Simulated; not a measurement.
# AlP (triplet): PBE0, B3LYP, BHLYP over a scan of the distance Al1–P2, 6-31G, part 2 of 3

Gaussian basis; 6-31G, all electrons in the functionals. The steps go on from the part before.

### 12 PBE0, 7.623 Å

File in.yaml:

```yaml
crystal:
  periodic: [false, false, false]
  atoms:
    - {symbol: Al, position_ang: [0.000000, 0.000000, 0.000000]}
    - {symbol: P, position_ang: [0.000000, 0.000000, 7.623000]}
basis:
  gaussian: {orbitals: 6-31G}
magnetization: {spin_polarized: true, initial_magnetization: 2}
hamiltonian: {xc: {name: PBE0}}
output: {orbitals: {seedname: orbitals}}
```

Launch:

```
$ dft run in.yaml --threads 1 --pin off --events-out ev --progress --plain --max-ram 2393MiB
```

What it wrote, cut to the lines that bear on the results:

```text
Functional definition: PBE0
  name "PBE0"
  cite "Adamo & Barone, J. Chem. Phys. 110, 6158 (1999) doi:10.1063/1.478522"
  cite "Perdew, Burke & Ernzerhof, Phys. Rev. Lett. 77, 3865 (1996) doi:10.1103/PhysRevLett.77.3865"
  parent pbe
[...]
278 factors; integrals over basis functions are off by at most 1.8e-4 eV
[...]
mean field -15873.49796346 eV, -583.3402907137 hartree, gradient 8.3e-6 eV, S^2 2.999630; 7 other end points of the search recorded, 0 dependent functions left out
reference -15873.49799745 eV, -583.3402919630 hartree; 15, 13 occupied and 11, 13 virtual orbitals, 278 factors
Total energy: -15873.49799745 eV, -583.3402919630 hartree
```

It took 5.5 s on 1 thread of Arm Neoverse V1, shared host.

From the report: ⟨S²⟩ of the determinant 3.000 (pure triplet: 2.00). The determinant is far from a pure spin state, so its energy mixes those of several spin states (harmless only where they are near-degenerate, as at dissociation).

From 2.208 Å: +163.0 kJ/mol.

### 13 B3LYP, 1.746 Å

File in.yaml:

```yaml
crystal:
  periodic: [false, false, false]
  atoms:
    - {symbol: Al, position_ang: [0.000000, 0.000000, 0.000000]}
    - {symbol: P, position_ang: [0.000000, 0.000000, 1.746000]}
basis:
  gaussian: {orbitals: 6-31G}
magnetization: {spin_polarized: true, initial_magnetization: 2}
hamiltonian: {xc: {name: B3LYP}}
```

The command is unchanged.

What it wrote, cut to the lines that bear on the results:

```text
Functional definition: B3LYP
  name "B3LYP"
  cite "Stephens, Devlin, Chabalowski & Frisch, J. Phys. Chem. 98, 11623 (1994) doi:10.1021/j100096a001"
  cite "Becke, Phys. Rev. A 38, 3098 (1988) doi:10.1103/PhysRevA.38.3098"
  cite "Lee, Yang & Parr, Phys. Rev. B 37, 785 (1988) doi:10.1103/PhysRevB.37.785"
  cite "Vosko, Wilk & Nusair, Can. J. Phys. 58, 1200 (1980) doi:10.1139/p80-159"
[...]
280 factors; integrals over basis functions are off by at most 1.0e-4 eV
[...]
mean field -15879.31625385 eV, -583.5541089419 hartree, gradient 2.0e-5 eV, S^2 2.001952; 2 other end points of the search recorded, 0 dependent functions left out
reference -15879.31642331 eV, -583.5541151694 hartree; 15, 13 occupied and 11, 13 virtual orbitals, 280 factors
Total energy: -15879.31642331 eV, -583.5541151694 hartree
```

It took 1.1 s on 1 thread of Arm Neoverse V1, shared host.

From the report: ⟨S²⟩ of the determinant 2.002 (pure triplet: 2.00).

### 14 B3LYP, 2.002 Å

Changes to in.yaml since step 13:

```diff
@@ -4,3 +4,3 @@
     - {symbol: Al, position_ang: [0.000000, 0.000000, 0.000000]}
-    - {symbol: P, position_ang: [0.000000, 0.000000, 1.746000]}
+    - {symbol: P, position_ang: [0.000000, 0.000000, 2.002000]}
 basis:
```

Same command.

What it wrote, cut to the lines that bear on the results:

```text
Functional definition: B3LYP
  name "B3LYP"
  cite "Stephens, Devlin, Chabalowski & Frisch, J. Phys. Chem. 98, 11623 (1994) doi:10.1021/j100096a001"
  cite "Becke, Phys. Rev. A 38, 3098 (1988) doi:10.1103/PhysRevA.38.3098"
  cite "Lee, Yang & Parr, Phys. Rev. B 37, 785 (1988) doi:10.1103/PhysRevB.37.785"
  cite "Vosko, Wilk & Nusair, Can. J. Phys. 58, 1200 (1980) doi:10.1139/p80-159"
[...]
278 factors; integrals over basis functions are off by at most 1.1e-4 eV
[...]
mean field -15882.18544126 eV, -583.6595496344 hartree, gradient 3.0e-5 eV, S^2 2.003930; 2 other end points of the search recorded, 0 dependent functions left out
reference -15882.18561461 eV, -583.6595560048 hartree; 15, 13 occupied and 11, 13 virtual orbitals, 278 factors
Total energy: -15882.18561461 eV, -583.6595560048 hartree
```

Wall time 1.1 s (1 thread of Arm Neoverse V1, shared host).

From the report: ⟨S²⟩ of the determinant 2.004 (pure triplet: 2.00).

### 15 B3LYP, 2.208 Å

Changes to in.yaml since step 14:

```diff
@@ -4,3 +4,3 @@
     - {symbol: Al, position_ang: [0.000000, 0.000000, 0.000000]}
-    - {symbol: P, position_ang: [0.000000, 0.000000, 2.002000]}
+    - {symbol: P, position_ang: [0.000000, 0.000000, 2.208000]}
 basis:
```

The command is unchanged.

What it wrote, cut to the lines that bear on the results:

```text
Functional definition: B3LYP
  name "B3LYP"
  cite "Stephens, Devlin, Chabalowski & Frisch, J. Phys. Chem. 98, 11623 (1994) doi:10.1021/j100096a001"
  cite "Becke, Phys. Rev. A 38, 3098 (1988) doi:10.1103/PhysRevA.38.3098"
  cite "Lee, Yang & Parr, Phys. Rev. B 37, 785 (1988) doi:10.1103/PhysRevB.37.785"
  cite "Vosko, Wilk & Nusair, Can. J. Phys. 58, 1200 (1980) doi:10.1139/p80-159"
[...]
278 factors; integrals over basis functions are off by at most 1.1e-4 eV
[...]
mean field -15882.83706528 eV, -583.6834963756 hartree, gradient 1.1e-5 eV, S^2 2.008315; 6 other end points of the search recorded, 0 dependent functions left out
reference -15882.83724169 eV, -583.6835028585 hartree; 15, 13 occupied and 11, 13 virtual orbitals, 278 factors
Total energy: -15882.83724169 eV, -583.6835028585 hartree
```

It took 2.1 s on 1 thread of Arm Neoverse V1, shared host.

From the report: ⟨S²⟩ of the determinant 2.008 (pure triplet: 2.00).

### 16 B3LYP, 2.433 Å

Changes to in.yaml since step 15:

```diff
@@ -4,3 +4,3 @@
     - {symbol: Al, position_ang: [0.000000, 0.000000, 0.000000]}
-    - {symbol: P, position_ang: [0.000000, 0.000000, 2.208000]}
+    - {symbol: P, position_ang: [0.000000, 0.000000, 2.433000]}
 basis:
```

The command is unchanged.

What it wrote, cut to the lines that bear on the results:

```text
Functional definition: B3LYP
  name "B3LYP"
  cite "Stephens, Devlin, Chabalowski & Frisch, J. Phys. Chem. 98, 11623 (1994) doi:10.1021/j100096a001"
  cite "Becke, Phys. Rev. A 38, 3098 (1988) doi:10.1103/PhysRevA.38.3098"
  cite "Lee, Yang & Parr, Phys. Rev. B 37, 785 (1988) doi:10.1103/PhysRevB.37.785"
  cite "Vosko, Wilk & Nusair, Can. J. Phys. 58, 1200 (1980) doi:10.1139/p80-159"
[...]
278 factors; integrals over basis functions are off by at most 1.1e-4 eV
[...]
mean field -15882.94534855 eV, -583.6874757121 hartree, gradient 1.3e-6 eV, S^2 2.003307; 4 other end points of the search recorded, 0 dependent functions left out
reference -15882.94553658 eV, -583.6874826222 hartree; 15, 13 occupied and 11, 13 virtual orbitals, 278 factors
Total energy: -15882.94553658 eV, -583.6874826222 hartree
```

Wall time 2.8 s (1 thread of Arm Neoverse V1, shared host).

From the report: ⟨S²⟩ of the determinant 2.003 (pure triplet: 2.00).

From 2.208 Å: -10.4 kJ/mol.

### 17 B3LYP, 2.640 Å

Changes to in.yaml since step 16:

```diff
@@ -4,3 +4,3 @@
     - {symbol: Al, position_ang: [0.000000, 0.000000, 0.000000]}
-    - {symbol: P, position_ang: [0.000000, 0.000000, 2.433000]}
+    - {symbol: P, position_ang: [0.000000, 0.000000, 2.640000]}
 basis:
```

The command is unchanged.

What it wrote, cut to the lines that bear on the results:

```text
Functional definition: B3LYP
  name "B3LYP"
  cite "Stephens, Devlin, Chabalowski & Frisch, J. Phys. Chem. 98, 11623 (1994) doi:10.1021/j100096a001"
  cite "Becke, Phys. Rev. A 38, 3098 (1988) doi:10.1103/PhysRevA.38.3098"
  cite "Lee, Yang & Parr, Phys. Rev. B 37, 785 (1988) doi:10.1103/PhysRevB.37.785"
  cite "Vosko, Wilk & Nusair, Can. J. Phys. 58, 1200 (1980) doi:10.1139/p80-159"
[...]
278 factors; integrals over basis functions are off by at most 1.1e-4 eV
[...]
mean field -15882.97443700 eV, -583.6885446930 hartree, gradient 1.1e-5 eV, S^2 2.005631; 6 other end points of the search recorded, 0 dependent functions left out
reference -15882.97462935 eV, -583.6885517619 hartree; 15, 13 occupied and 11, 13 virtual orbitals, 278 factors
Total energy: -15882.97462935 eV, -583.6885517619 hartree
```

Wall time 2.2 s (1 thread of Arm Neoverse V1, shared host).

From the report: ⟨S²⟩ of the determinant 2.006 (pure triplet: 2.00).

From 2.208 Å: -13.3 kJ/mol.

### 18 B3LYP, 3.060 Å

Changes to in.yaml since step 17:

```diff
@@ -4,3 +4,3 @@
     - {symbol: Al, position_ang: [0.000000, 0.000000, 0.000000]}
-    - {symbol: P, position_ang: [0.000000, 0.000000, 2.640000]}
+    - {symbol: P, position_ang: [0.000000, 0.000000, 3.060000]}
 basis:
```

Same command.

What it wrote, cut to the lines that bear on the results:

```text
Functional definition: B3LYP
  name "B3LYP"
  cite "Stephens, Devlin, Chabalowski & Frisch, J. Phys. Chem. 98, 11623 (1994) doi:10.1021/j100096a001"
  cite "Becke, Phys. Rev. A 38, 3098 (1988) doi:10.1103/PhysRevA.38.3098"
  cite "Lee, Yang & Parr, Phys. Rev. B 37, 785 (1988) doi:10.1103/PhysRevB.37.785"
  cite "Vosko, Wilk & Nusair, Can. J. Phys. 58, 1200 (1980) doi:10.1139/p80-159"
[...]
278 factors; integrals over basis functions are off by at most 1.2e-4 eV
[...]
mean field -15882.58658976 eV, -583.6742915699 hartree, gradient 1.7e-5 eV, S^2 2.024277; 6 other end points of the search recorded, 0 dependent functions left out
reference -15882.58678622 eV, -583.6742987898 hartree; 15, 13 occupied and 11, 13 virtual orbitals, 278 factors
Total energy: -15882.58678622 eV, -583.6742987898 hartree
```

Run time: 1.6 s. Hardware: 1 thread of Arm Neoverse V1, shared host.

From the report: ⟨S²⟩ of the determinant 2.024 (pure triplet: 2.00).

From 2.208 Å: +24.2 kJ/mol.

### 19 B3LYP, 3.568 Å

Changes to in.yaml since step 18:

```diff
@@ -4,3 +4,3 @@
     - {symbol: Al, position_ang: [0.000000, 0.000000, 0.000000]}
-    - {symbol: P, position_ang: [0.000000, 0.000000, 3.060000]}
+    - {symbol: P, position_ang: [0.000000, 0.000000, 3.568000]}
 basis:
```

Launched as before.

What it wrote, cut to the lines that bear on the results:

```text
Functional definition: B3LYP
  name "B3LYP"
  cite "Stephens, Devlin, Chabalowski & Frisch, J. Phys. Chem. 98, 11623 (1994) doi:10.1021/j100096a001"
  cite "Becke, Phys. Rev. A 38, 3098 (1988) doi:10.1103/PhysRevA.38.3098"
  cite "Lee, Yang & Parr, Phys. Rev. B 37, 785 (1988) doi:10.1103/PhysRevB.37.785"
  cite "Vosko, Wilk & Nusair, Can. J. Phys. 58, 1200 (1980) doi:10.1139/p80-159"
[...]
278 factors; integrals over basis functions are off by at most 1.3e-4 eV
[...]
mean field -15881.99056908 eV, -583.6523882138 hartree, gradient 9.2e-6 eV, S^2 2.188690; 7 other end points of the search recorded, 0 dependent functions left out
reference -15881.99077321 eV, -583.6523957156 hartree; 15, 13 occupied and 11, 13 virtual orbitals, 278 factors
Total energy: -15881.99077321 eV, -583.6523957156 hartree
```

It took 1.6 s on 1 thread of Arm Neoverse V1, shared host.

From the report: ⟨S²⟩ of the determinant 2.189 (pure triplet: 2.00).

From 2.208 Å: +81.7 kJ/mol.

### 20 B3LYP, 4.176 Å

Changes to in.yaml since step 19:

```diff
@@ -4,3 +4,3 @@
     - {symbol: Al, position_ang: [0.000000, 0.000000, 0.000000]}
-    - {symbol: P, position_ang: [0.000000, 0.000000, 3.568000]}
+    - {symbol: P, position_ang: [0.000000, 0.000000, 4.176000]}
 basis:
```

Launched as before.

What it wrote, cut to the lines that bear on the results:

```text
Functional definition: B3LYP
  name "B3LYP"
  cite "Stephens, Devlin, Chabalowski & Frisch, J. Phys. Chem. 98, 11623 (1994) doi:10.1021/j100096a001"
  cite "Becke, Phys. Rev. A 38, 3098 (1988) doi:10.1103/PhysRevA.38.3098"
  cite "Lee, Yang & Parr, Phys. Rev. B 37, 785 (1988) doi:10.1103/PhysRevB.37.785"
  cite "Vosko, Wilk & Nusair, Can. J. Phys. 58, 1200 (1980) doi:10.1139/p80-159"
[...]
278 factors; integrals over basis functions are off by at most 1.3e-4 eV
[...]
mean field -15881.54417041 eV, -583.6359833652 hartree, gradient 4.1e-6 eV, S^2 2.578148; 7 other end points of the search recorded, 0 dependent functions left out
reference -15881.54438263 eV, -583.6359911643 hartree; 15, 13 occupied and 11, 13 virtual orbitals, 278 factors
Total energy: -15881.54438263 eV, -583.6359911643 hartree
```

It took 2 s on 1 thread of Arm Neoverse V1, shared host.

From the report: ⟨S²⟩ of the determinant 2.578 (pure triplet: 2.00). The determinant is far from a pure spin state, so its energy mixes those of several spin states (harmless only where they are near-degenerate, as at dissociation).

From 2.208 Å: +124.7 kJ/mol.

### 21 B3LYP, 4.903 Å

Changes to in.yaml since step 20:

```diff
@@ -4,3 +4,3 @@
     - {symbol: Al, position_ang: [0.000000, 0.000000, 0.000000]}
-    - {symbol: P, position_ang: [0.000000, 0.000000, 4.176000]}
+    - {symbol: P, position_ang: [0.000000, 0.000000, 4.903000]}
 basis:
```

Launched as before.

What it wrote, cut to the lines that bear on the results:

```text
Functional definition: B3LYP
  name "B3LYP"
  cite "Stephens, Devlin, Chabalowski & Frisch, J. Phys. Chem. 98, 11623 (1994) doi:10.1021/j100096a001"
  cite "Becke, Phys. Rev. A 38, 3098 (1988) doi:10.1103/PhysRevA.38.3098"
  cite "Lee, Yang & Parr, Phys. Rev. B 37, 785 (1988) doi:10.1103/PhysRevB.37.785"
  cite "Vosko, Wilk & Nusair, Can. J. Phys. 58, 1200 (1980) doi:10.1139/p80-159"
[...]
278 factors; integrals over basis functions are off by at most 2.5e-4 eV
[...]
mean field -15881.30592351 eV, -583.6272279533 hartree, gradient 1.9e-6 eV, S^2 2.807143; 7 other end points of the search recorded, 0 dependent functions left out
reference -15881.30614582 eV, -583.6272361231 hartree; 15, 13 occupied and 11, 13 virtual orbitals, 278 factors
Total energy: -15881.30614582 eV, -583.6272361231 hartree
```

Wall time 2.8 s (1 thread of Arm Neoverse V1, shared host).

From the report: ⟨S²⟩ of the determinant 2.807 (pure triplet: 2.00). The determinant is far from a pure spin state, so its energy mixes those of several spin states (harmless only where they are near-degenerate, as at dissociation).

From 2.208 Å: +147.7 kJ/mol.

### 22 B3LYP, 6.090 Å

Changes to in.yaml since step 21:

```diff
@@ -4,3 +4,3 @@
     - {symbol: Al, position_ang: [0.000000, 0.000000, 0.000000]}
-    - {symbol: P, position_ang: [0.000000, 0.000000, 4.903000]}
+    - {symbol: P, position_ang: [0.000000, 0.000000, 6.090000]}
 basis:
```

Launched as before.

What it wrote, cut to the lines that bear on the results:

```text
Functional definition: B3LYP
  name "B3LYP"
  cite "Stephens, Devlin, Chabalowski & Frisch, J. Phys. Chem. 98, 11623 (1994) doi:10.1021/j100096a001"
  cite "Becke, Phys. Rev. A 38, 3098 (1988) doi:10.1103/PhysRevA.38.3098"
  cite "Lee, Yang & Parr, Phys. Rev. B 37, 785 (1988) doi:10.1103/PhysRevB.37.785"
  cite "Vosko, Wilk & Nusair, Can. J. Phys. 58, 1200 (1980) doi:10.1139/p80-159"
[...]
278 factors; integrals over basis functions are off by at most 3.4e-4 eV
[...]
mean field -15881.17275427 eV, -583.6223340740 hartree, gradient 4.2e-6 eV, S^2 2.939610; 7 other end points of the search recorded, 0 dependent functions left out
reference -15881.17299233 eV, -583.6223428226 hartree; 15, 13 occupied and 11, 13 virtual orbitals, 278 factors
Total energy: -15881.17299233 eV, -583.6223428226 hartree
```

Wall time 3.7 s (1 thread of Arm Neoverse V1, shared host).

From the report: ⟨S²⟩ of the determinant 2.940 (pure triplet: 2.00). The determinant is far from a pure spin state, so its energy mixes those of several spin states (harmless only where they are near-degenerate, as at dissociation).

From 2.208 Å: +160.6 kJ/mol.

### 23 B3LYP, 7.623 Å

Changes to in.yaml since step 22:

```diff
@@ -4,3 +4,3 @@
     - {symbol: Al, position_ang: [0.000000, 0.000000, 0.000000]}
-    - {symbol: P, position_ang: [0.000000, 0.000000, 6.090000]}
+    - {symbol: P, position_ang: [0.000000, 0.000000, 7.623000]}
 basis:
```

The command is unchanged.

What it wrote, cut to the lines that bear on the results:

```text
Functional definition: B3LYP
  name "B3LYP"
  cite "Stephens, Devlin, Chabalowski & Frisch, J. Phys. Chem. 98, 11623 (1994) doi:10.1021/j100096a001"
  cite "Becke, Phys. Rev. A 38, 3098 (1988) doi:10.1103/PhysRevA.38.3098"
  cite "Lee, Yang & Parr, Phys. Rev. B 37, 785 (1988) doi:10.1103/PhysRevB.37.785"
  cite "Vosko, Wilk & Nusair, Can. J. Phys. 58, 1200 (1980) doi:10.1139/p80-159"
[...]
278 factors; integrals over basis functions are off by at most 1.8e-4 eV
[...]
mean field -15881.14089408 eV, -583.6211632336 hartree, gradient 2.7e-6 eV, S^2 2.992265; 6 other end points of the search recorded, 0 dependent functions left out
reference -15881.14116453 eV, -583.6211731725 hartree; 15, 13 occupied and 11, 13 virtual orbitals, 278 factors
Total energy: -15881.14116453 eV, -583.6211731725 hartree
```

Wall time 7 s (1 thread of Arm Neoverse V1, shared host).

From the report: ⟨S²⟩ of the determinant 2.992 (pure triplet: 2.00). The determinant is far from a pure spin state, so its energy mixes those of several spin states (harmless only where they are near-degenerate, as at dissociation).

From 2.208 Å: +163.6 kJ/mol.

### 24 BHLYP, 1.746 Å

File in.yaml:

```yaml
crystal:
  periodic: [false, false, false]
  atoms:
    - {symbol: Al, position_ang: [0.000000, 0.000000, 0.000000]}
    - {symbol: P, position_ang: [0.000000, 0.000000, 1.746000]}
basis:
  gaussian: {orbitals: 6-31G}
magnetization: {spin_polarized: true, initial_magnetization: 2}
hamiltonian: {xc: {name: BHLYP}}
```

The command is unchanged.

What it wrote, cut to the lines that bear on the results:

```text
Functional definition: BHLYP
  name "BHLYP"
  cite "Becke, J. Chem. Phys. 98, 1372 (1993) doi:10.1063/1.464304"
  cite "Becke, Phys. Rev. A 38, 3098 (1988) doi:10.1103/PhysRevA.38.3098"
  cite "Lee, Yang & Parr, Phys. Rev. B 37, 785 (1988) doi:10.1103/PhysRevB.37.785"
[...]
280 factors; integrals over basis functions are off by at most 1.0e-4 eV
[...]
mean field -15878.29143270 eV, -583.5164474592 hartree, gradient 3.4e-5 eV, S^2 2.004004; 1 other end points of the search recorded, 0 dependent functions left out
reference -15878.29154768 eV, -583.5164516847 hartree; 15, 13 occupied and 11, 13 virtual orbitals, 280 factors
Total energy: -15878.29154768 eV, -583.5164516847 hartree
```

Run time: 0.81 s. Hardware: 1 thread of Arm Neoverse V1, shared host.

From the report: ⟨S²⟩ of the determinant 2.004 (pure triplet: 2.00).

### 25 BHLYP, 2.002 Å

Changes to in.yaml since step 24:

```diff
@@ -4,3 +4,3 @@
     - {symbol: Al, position_ang: [0.000000, 0.000000, 0.000000]}
-    - {symbol: P, position_ang: [0.000000, 0.000000, 1.746000]}
+    - {symbol: P, position_ang: [0.000000, 0.000000, 2.002000]}
 basis:
```

Same command.

What it wrote, cut to the lines that bear on the results:

```text
Functional definition: BHLYP
  name "BHLYP"
  cite "Becke, J. Chem. Phys. 98, 1372 (1993) doi:10.1063/1.464304"
  cite "Becke, Phys. Rev. A 38, 3098 (1988) doi:10.1103/PhysRevA.38.3098"
  cite "Lee, Yang & Parr, Phys. Rev. B 37, 785 (1988) doi:10.1103/PhysRevB.37.785"
[...]
278 factors; integrals over basis functions are off by at most 1.1e-4 eV
[...]
mean field -15881.13746338 eV, -583.6210371577 hartree, gradient 1.3e-5 eV, S^2 2.008983; 1 other end points of the search recorded, 0 dependent functions left out
reference -15881.13758096 eV, -583.6210414788 hartree; 15, 13 occupied and 11, 13 virtual orbitals, 278 factors
Total energy: -15881.13758096 eV, -583.6210414788 hartree
```

Run time: 0.9 s. Hardware: 1 thread of Arm Neoverse V1, shared host.

From the report: ⟨S²⟩ of the determinant 2.009 (pure triplet: 2.00).

(Part 2 of 3 ends here.)
